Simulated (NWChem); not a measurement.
# SVWN5/cc-pVTZ run of NF3 (SMILES FN(F)F)

We compute energy and forces of NF3. 

Program for the calculation: NWChem 7.3.0.

## 1. The structure to begin with

NF3: 4 atoms, total charge 0, spin state singlet. As SMILES, `FN(F)F`. The coordinates come from a PBE0-D4/def2-TZVP relaxation.

Bond lengths: F1–N2 1.360 Å, N2–F3 1.360 Å, N2–F4 1.360 Å. Angles: F1–N2–F3 102.1°, F1–N2–F4 102.1°, F3–N2–F4 102.1°.

## 2. Energy and forces at SVWN5/cc-pVTZ

Contents of struct.nw:

```
start struct
title "F3N"
memory stack 880 mb heap 220 mb global 1100 mb
charge 0

geometry units angstrom noautosym nocenter noautoz
   F     0.614010    0.000340    1.066930
   N     0.353420   -0.074150   -0.266250
   F    -0.636280   -1.006490   -0.312240
   F    -0.331150    1.080310   -0.488440
end

basis spherical bse
   * library cc-pVTZ
end

dft
   xc slater vwn_5
   grid fine
   convergence energy 1e-08
   iterations 100
   mulliken
end

task dft gradient
```

Run with:

```console
$ nwchem struct.nw > struct.out
```

Q: Predict the results. Wanted: total energy; dipole moment; HOMO energy; LUMO energy; HOMO–LUMO gap; largest force on an atom.

**Answer.** As computed:

At SVWN5/cc-pVTZ:

| quantity | value |
| --- | --- |
| total energy | -351.93270 Eh |
| dipole moment | 0.01 D |
| HOMO energy | -8.34 eV |
| LUMO energy | -0.89 eV |
| HOMO–LUMO gap | 7.45 eV |
| largest force on an atom | 0.592 eV/Å |

What this shows: Mulliken charges run from -0.08 on F1 to +0.24 on N2; they depend strongly on the basis. The largest force is 0.59 eV/Å: the shape isn't a stationary point for this species at this level. Experiment gives 0.23 D for the dipole moment (NIST CCCBDB), so the computed value is 0.22 D (97 %) too low.

**Sources of the measured values.**

From NIST CCCBDB, for the gas: dipole moment 0.23 D.

Cost: the NWChem run behind this (4 atoms in its input) took 28 s of wall time on one thread of AMD EPYC 7B13 (Zen 3). The host was shared with other jobs, which can slow a run.
